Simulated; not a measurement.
According to plane-wave PAW HSE06, Sr₃SbN in the anti-perovskite structure (Pm-3m) relaxes to a = 5.179 Å. Sb has 12 nearest neighbours from 3.66 Å (cuboctahedral); N has 6 nearest neighbours from 2.59 Å (octahedral).

The Kohn–Sham gap is 0.97 eV (direct). The valence maximum lies at Γ and the conduction minimum at Γ. Gap from HSE06 with spin–orbit coupling: 0.89 eV (at the special points and the edges found without it).

An equation-of-state fit gives a bulk modulus of 49.9 GPa. Bader charges are Sr +1.38, Sb -2.07, N -2.06 e.

Measured, for comparison: gap (eV) 1.15 [temperature not stated; phase assumed; as given in arXiv:2404.16494] against 0.97 (0.89 with spin–orbit coupling). The calculation is for a static lattice.

The first step of the workflow began from a Materials Project structure, measured or hypothetical; the Crystallography Open Database copy checked does not list it. Its standing as an ambient phase is unchecked. The HSE06 relaxation kept the symmetry of its start; whether a distortion lowers the energy is not shown. The hybrid was solved on a coarse mesh, the path and, where they were found, the r²SCAN edge points; its band edges are the extreme levels among these. Scalar-relativistic: spin–orbit coupling is off unless named, which matters more the heavier the elements.

Potentials: the later of the program's two PAW sets.
